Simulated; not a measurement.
# NHCl (quartet): the correlation ladder at distance Cl1–H2 along a hydrogen transfer = 1.414 Å, 6-31G, part 2 of 2

Gaussian basis; 6-31G, core rule «outside noble gas», up to 6 orbitals frozen. The steps go on from the part before.

## 9. CASSCF and MRCISD+Q, 5 electrons in 5 orbitals

Input file in.yaml:

```yaml
crystal:
  periodic: [false, false, false]
  atoms:
    - {symbol: Cl, position_ang: [0.000000, 0.000000, -1.349333]}
    - {symbol: H, position_ang: [0.000000, 0.000000, 0.064667]}
    - {symbol: N, position_ang: [0.000000, 0.000000, 1.284667]}
basis:
  gaussian: {orbitals: 6-31G}
magnetization: {spin_polarized: false, initial_magnetization: 3}
correlation: {method: fic_mrcisd_q, electrons: outside_noble_gas, active_space: {window: {electrons: 5, orbitals: 5}}}
```

Started as:

```
$ dft run in.yaml --threads 1 --pin off --events-out ev --progress --plain --max-ram 3968MiB --backend cpu
```

Standard output, shortened:

```text
Functional definition: HF
  name "HF"
  cite "Fock, Z. Phys. 61, 126 (1930) doi:10.1007/BF01340294"
  parent pbe
[...]
304 factors; integrals over basis functions are off by at most 2.7e-4 eV
[...]
mean field -13996.57071287 eV, -514.3644864815 hartree, gradient 2.5e-6 eV, S^2 3.750000; 3 other end points of the search recorded, 0 dependent functions left out
reference -13996.57071287 eV, -514.3644864815 hartree; 14, 11 occupied and 10, 13 virtual orbitals, 304 factors
state -13997.20220811 eV, -514.3876935037 hartree
contracted CI cycle   1: correlation 0.00000000 eV, 0.0000000000 hartree, residual 1.22e1 eV
contracted CI cycle   2: correlation -2.25417985 eV, -0.0828395815 hartree, residual 2.14e0 eV
contracted CI cycle   3: correlation -2.34185879 eV, -0.0860617233 hartree, residual 5.52e-1 eV
contracted CI cycle   4: correlation -2.34784620 eV, -0.0862817563 hartree, residual 2.01e-1 eV
contracted CI cycle   5: correlation -2.34890523 eV, -0.0863206749 hartree, residual 1.04e-1 eV
contracted CI cycle   6: correlation -2.34918074 eV, -0.0863308000 hartree, residual 5.12e-2 eV
contracted CI cycle   7: correlation -2.34924380 eV, -0.0863331172 hartree, residual 2.15e-2 eV
contracted CI cycle   8: correlation -2.34925301 eV, -0.0863334558 hartree, residual 7.07e-3 eV
contracted CI cycle   9: correlation -2.34925391 eV, -0.0863334888 hartree, residual 2.22e-3 eV
contracted CI cycle  10: correlation -2.34925400 eV, -0.0863334922 hartree, residual 6.94e-4 eV
state -13997.20220811 eV, -514.3876935037 hartree; corrected -13999.65221627 eV, -514.4777296429 hartree
Total energy: -13999.65221627 eV, -514.4777296429 hartree
```

It took 0.87 s on 1 thread of AMD EPYC 7R13, shared host.

From the report: 11 determinants; active occupations 1.97, 1.00, 1.00, 1.00, 0.03.

## 10. CASSCF and NEVPT2, 5 electrons in 5 orbitals

in.yaml, as its differences from that of step 9:

```diff
@@ -9,2 +9,2 @@
 magnetization: {spin_polarized: false, initial_magnetization: 3}
-correlation: {method: fic_mrcisd_q, electrons: outside_noble_gas, active_space: {window: {electrons: 5, orbitals: 5}}}
+correlation: {method: sc_nevpt2, electrons: outside_noble_gas, active_space: {window: {electrons: 5, orbitals: 5}}}
```

Same command.

Standard output:

```text
Functional definition: HF
  name "HF"
  cite "Fock, Z. Phys. 61, 126 (1930) doi:10.1007/BF01340294"
  parent pbe
  exchange = exact_x
  correlation = 0
304 factors; integrals over basis functions are off by at most 2.7e-4 eV
mean field evaluation 1: about -13995.2008 eV, gradient 1.5e1 eV
mean field evaluation 2: about -13995.2165 eV, gradient 1.5e1 eV
mean field evaluation 4: about -13996.4819 eV, gradient 2.3e0 eV
mean field evaluation 8: about -13996.5638 eV, gradient 6.3e-1 eV
mean field evaluation 16: about -13996.5707 eV, gradient 2.4e-6 eV
mean field evaluation 32: about -13993.8993 eV, gradient 1.2e0 eV
mean field -13996.57071287 eV, -514.3644864815 hartree, gradient 2.5e-6 eV, S^2 3.750000; 3 other end points of the search recorded, 0 dependent functions left out
reference -13996.57071287 eV, -514.3644864815 hartree; 14, 11 occupied and 10, 13 virtual orbitals, 304 factors
state -13997.20220811 eV, -514.3876935037 hartree
state -13997.20220811 eV, -514.3876935037 hartree; corrected -13999.19667305 eV, -514.4609887382 hartree
Total energy: -13999.19667305 eV, -514.4609887382 hartree
```

Run time: 0.36 s. Hardware: 1 thread of AMD EPYC 7R13, shared host.

From the report: 11 determinants; active occupations 1.97, 1.00, 1.00, 1.00, 0.03.

## 11. CASSCF and MRCISD+Q, 13 electrons in 9 orbitals

in.yaml, as its differences from that of step 10:

```diff
@@ -9,2 +9,2 @@
 magnetization: {spin_polarized: false, initial_magnetization: 3}
-correlation: {method: sc_nevpt2, electrons: outside_noble_gas, active_space: {window: {electrons: 5, orbitals: 5}}}
+correlation: {method: fic_mrcisd_q, electrons: outside_noble_gas, active_space: {window: {electrons: 13, orbitals: 9}, shells: [{species: Cl, l: s, shell: 3}, {species: Cl, l: p, shell: 3}, {species: H, l: s, shell: 1}, {species: "N", l: s, shell: 2}, {species: "N", l: p, shell: 2}]}}
```

Launched as before.

Standard output, shortened:

```text
Functional definition: HF
  name "HF"
  cite "Fock, Z. Phys. 61, 126 (1930) doi:10.1007/BF01340294"
  parent pbe
[...]
477 factors; integrals over basis functions are off by at most 1.0e-7 eV
[...]
mean field -13996.57082654 eV, -514.3644906587 hartree, gradient 2.5e-6 eV, S^2 3.750000; 3 other end points of the search recorded, 0 dependent functions left out
reference -13996.57082654 eV, -514.3644906587 hartree; 14, 11 occupied and 10, 13 virtual orbitals, 477 factors
state -13997.41270096 eV, -514.3954289733 hartree
contracted CI cycle   1: correlation 0.00000000 eV, 0.0000000000 hartree, residual 1.19e1 eV
contracted CI cycle   2: correlation -2.08071926 eV, -0.0764650223 hartree, residual 2.24e0 eV
contracted CI cycle   3: correlation -2.16450885 eV, -0.0795442330 hartree, residual 4.68e-1 eV
contracted CI cycle   4: correlation -2.16841286 eV, -0.0796877030 hartree, residual 1.13e-1 eV
contracted CI cycle   5: correlation -2.16863165 eV, -0.0796957433 hartree, residual 2.60e-2 eV
contracted CI cycle   6: correlation -2.16864284 eV, -0.0796961542 hartree, residual 5.89e-3 eV
contracted CI cycle   7: correlation -2.16864338 eV, -0.0796961743 hartree, residual 1.34e-3 eV
state -13997.41270096 eV, -514.3954289733 hartree; corrected -13999.66001714 eV, -514.4780163193 hartree
Total energy: -13999.66001714 eV, -514.4780163193 hartree
Checks for a lower state left out: starts, orbital_swaps
```

Wall time 2 s (1 thread of AMD EPYC 7R13, shared host); peak memory 0.35 GiB.

From the report: 320 determinants; active occupations 2.00, 2.00, 2.00, 1.99, 1.97, 1.00, 1.00, 1.00, 0.03.

## 12. CASSCF and NEVPT4(SD), 13 electrons in 9 orbitals

Input file in.yaml:

```yaml
crystal:
  periodic: [false, false, false]
  atoms:
    - {symbol: Cl, position_ang: [0.000000, 0.000000, -1.349333]}
    - {symbol: H, position_ang: [0.000000, 0.000000, 0.064667]}
    - {symbol: N, position_ang: [0.000000, 0.000000, 1.284667]}
basis:
  gaussian: {orbitals: 6-31G}
magnetization: {spin_polarized: false, initial_magnetization: 3}
correlation: {method: fic_nevpt4_sd, electrons: outside_noble_gas, active_space: {window: {electrons: 13, orbitals: 9}, shells: [{species: Cl, l: s, shell: 3}, {species: Cl, l: p, shell: 3}, {species: H, l: s, shell: 1}, {species: "N", l: s, shell: 2}, {species: "N", l: p, shell: 2}]}}
```

The command is unchanged.

Standard output:

```text
Functional definition: HF
  name "HF"
  cite "Fock, Z. Phys. 61, 126 (1930) doi:10.1007/BF01340294"
  parent pbe
  exchange = exact_x
  correlation = 0
477 factors; integrals over basis functions are off by at most 1.0e-7 eV
mean field evaluation 1: about -13995.2007 eV, gradient 1.5e1 eV
mean field evaluation 2: about -13995.2166 eV, gradient 1.5e1 eV
mean field evaluation 4: about -13996.4820 eV, gradient 2.3e0 eV
mean field evaluation 8: about -13996.5639 eV, gradient 6.3e-1 eV
mean field evaluation 16: about -13996.5708 eV, gradient 2.4e-6 eV
mean field evaluation 32: about -13993.8994 eV, gradient 1.2e0 eV
mean field -13996.57082654 eV, -514.3644906587 hartree, gradient 2.5e-6 eV, S^2 3.750000; 3 other end points of the search recorded, 0 dependent functions left out
reference -13996.57082654 eV, -514.3644906587 hartree; 14, 11 occupied and 10, 13 virtual orbitals, 477 factors
state -13997.41270096 eV, -514.3954289733 hartree
state -13997.41270096 eV, -514.3954289733 hartree; corrected -13999.60567970 eV, -514.4760194555 hartree
Total energy: -13999.60567970 eV, -514.4760194555 hartree
Checks for a lower state left out: starts, orbital_swaps
```

Run time: 1.9 s. Hardware: 1 thread of AMD EPYC 7R13, shared host; peak memory 0.35 GiB.

From the report: 320 determinants; active occupations 2.00, 2.00, 2.00, 1.99, 1.97, 1.00, 1.00, 1.00, 0.03.

## 13. CASSCF and NEVPT2, 13 electrons in 9 orbitals

Input file in.yaml:

```yaml
crystal:
  periodic: [false, false, false]
  atoms:
    - {symbol: Cl, position_ang: [0.000000, 0.000000, -1.349333]}
    - {symbol: H, position_ang: [0.000000, 0.000000, 0.064667]}
    - {symbol: N, position_ang: [0.000000, 0.000000, 1.284667]}
basis:
  gaussian: {orbitals: 6-31G}
magnetization: {spin_polarized: false, initial_magnetization: 3}
correlation: {method: sc_nevpt2, electrons: outside_noble_gas, active_space: {window: {electrons: 13, orbitals: 9}, shells: [{species: Cl, l: s, shell: 3}, {species: Cl, l: p, shell: 3}, {species: H, l: s, shell: 1}, {species: "N", l: s, shell: 2}, {species: "N", l: p, shell: 2}]}}
```

Launched as before.

Standard output:

```text
Functional definition: HF
  name "HF"
  cite "Fock, Z. Phys. 61, 126 (1930) doi:10.1007/BF01340294"
  parent pbe
  exchange = exact_x
  correlation = 0
477 factors; integrals over basis functions are off by at most 1.0e-7 eV
mean field evaluation 1: about -13995.2007 eV, gradient 1.5e1 eV
mean field evaluation 2: about -13995.2166 eV, gradient 1.5e1 eV
mean field evaluation 4: about -13996.4820 eV, gradient 2.3e0 eV
mean field evaluation 8: about -13996.5639 eV, gradient 6.3e-1 eV
mean field evaluation 16: about -13996.5708 eV, gradient 2.4e-6 eV
mean field evaluation 32: about -13993.8994 eV, gradient 1.2e0 eV
mean field -13996.57082654 eV, -514.3644906587 hartree, gradient 2.5e-6 eV, S^2 3.750000; 3 other end points of the search recorded, 0 dependent functions left out
reference -13996.57082654 eV, -514.3644906587 hartree; 14, 11 occupied and 10, 13 virtual orbitals, 477 factors
state -13997.41270096 eV, -514.3954289733 hartree
state -13997.41270096 eV, -514.3954289733 hartree; corrected -13999.11779371 eV, -514.4580899759 hartree
Total energy: -13999.11779371 eV, -514.4580899759 hartree
Checks for a lower state left out: starts, orbital_swaps
```

It took 0.75 s on 1 thread of AMD EPYC 7R13, shared host.

From the report: 320 determinants; active occupations 2.00, 2.00, 2.00, 1.99, 1.97, 1.00, 1.00, 1.00, 0.03.

## 14. How many determinants matter

Natural occupations of the CASSCF valence state about the gap (report; correlated orbitals 4 to 9): 1.995, 1.969, 1.003, 1.001, 1.001, 0.035. The count of effectively unpaired electrons, Σ n²(2 − n)², is 3.01; a single determinant of this spin has 3.

## 15. The ladder

The yardstick is UCCSDT(Q), where the cluster series has nearly closed. Rows without a time come out of other runs: HF, MP2 and CCSD of CCSD(T), CCSDT of CCSDT(Q), CASSCF and MRCISD of the multireference runs. The times of RCCSD(T), UCCSD(T) include forces.

Differences are taken before rounding.

```csv
method,energy from the lowest RHF (kcal/mol),from UCCSDT(Q) (kcal/mol),time
RHF,0.00,+72.00,
UHF,-5.88,+66.12,
RMP2,-57.42,+14.57,
UMP2,-58.74,+13.25,
CISD,-67.80,+4.20,1.6 s
RCCSD,-70.65,+1.35,
UCCSD,-70.78,+1.22,
RCCSD(T),-71.66,+0.33,0.84 s
UCCSD(T),-71.70,+0.30,0.66 s
BCCD(T),-71.62,+0.37,0.72 s
RCCSDT,-71.90,+0.09,
UCCSDT,-71.94,+0.06,
RCCSDT(Q),-71.95,+0.05,4.3 s
UCCSDT(Q),-72.00,0,3.6 s
CASSCF pair,-14.56,+57.43,
NEVPT2 pair,-60.56,+11.44,0.36 s
MRCISD pair,-68.74,+3.26,
MRCISD+Q pair,-71.06,+0.93,0.87 s
CASSCF valence,-19.42,+52.58,
NEVPT2 valence,-58.74,+13.26,0.75 s
NEVPT4(SD) valence,-69.99,+2.01,1.9 s
MRCISD valence,-69.43,+2.57,
MRCISD+Q valence,-71.24,+0.75,2 s
```

Among the levels timed on like hardware and quicker than the yardstick, those that no quicker one beats, quickest first: NEVPT2 pair (0.36 s, +11.44 kcal/mol); UCCSD(T) (0.66 s, +0.30 kcal/mol). Runs this short are mostly start-up, so their order is noise.

## 16. Summary of results

What follows sums up all 2 parts.

```
                         quantity                                                                                    value
   UCCSDT(Q) below the RHF energy                                                                               -3.1220 eV
              RMP2 from UCCSDT(Q)                                                                          +14.57 kcal/mol
              UMP2 from UCCSDT(Q)                                                                          +13.25 kcal/mol
             RCCSD from UCCSDT(Q)                                                                           +1.35 kcal/mol
          RCCSD(T) from UCCSDT(Q)                                                                           +0.33 kcal/mol
          UCCSD(T) from UCCSDT(Q)                                                                           +0.30 kcal/mol
         RCCSDT(Q) from UCCSDT(Q)                                                                           +0.05 kcal/mol
       NEVPT2 pair from UCCSDT(Q)                                                                          +11.44 kcal/mol
     MRCISD+Q pair from UCCSDT(Q)                                                                           +0.93 kcal/mol
    NEVPT2 valence from UCCSDT(Q)                                                                          +13.26 kcal/mol
levels within 1 kcal/mol (43 meV)  RCCSD(T), UCCSD(T), BCCD(T), RCCSDT, UCCSDT, RCCSDT(Q), MRCISD+Q pair, MRCISD+Q valence
                    T1 diagnostic                                                                                    0.032
   effectively unpaired electrons                                                                                     3.01
```

**Reading.** RCCSD(T) misses by +0.33 kcal/mol, 0.5 % of the correlation energy. One determinant dominates. Of the multireference levels listed MRCISD+Q valence comes nearest in total energy (+0.75 kcal/mol), which doesn't show that its space is the better one. These misses are within one basis, not against nature; the frozen cores of restricted and unrestricted runs differ, which can shift their rows.
